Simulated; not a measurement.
According to the unnamed program at the PBEsol level (PAW), Ni in the fcc (Cu type) structure (Fm-3m) relaxes to a = 3.457 Å. Ni has 12 nearest neighbours from 2.44 Å (cuboctahedral).

Electronic character: metallic (no gap). The magnetic state found is non-magnetic (starting moments vanished).

An equation-of-state fit gives a bulk modulus of 235 GPa. The relaxed-ion elastic constants in GPa are C11 = 307, C12 = 200, C44 = 144. The elastic constants imply a Debye temperature near 491 K.

Measured, for comparison: a (Å) 3.508 [static lattice; 0 K; as given in Daniel Mejia-Rodriguez, S. B. Trickey, Physical review. B. (2018), arXiv:1807.09216] against 3.457; B₀ (GPa) 192 [static lattice; 0 K; as given in Daniel Mejia-Rodriguez, S. B. Trickey, Physical review. B. (2018), arXiv:1807.09216] against 235; C11 (GPa) 261 [0 K or low temperature; 0 K; as given in Changle Li, Song Lu, Levente Vitos, Scripta Materialia (2021), arXiv:2102.01972] against 307. The calculation is for a static lattice.

The PBEsol relaxation kept the symmetry of its start. The workflow began spin-polarised and lost its moments. Textbook magnetic order: ferromagnetic. As this level gives no gap, shear constants depend on the k-mesh and smearing (Fermi–Dirac, 0.1 eV here). On the denser mesh and wider smearing of the elastic run this cell carries a stress of 0.6 GPa.

Potentials: the later of the program's two PAW sets.
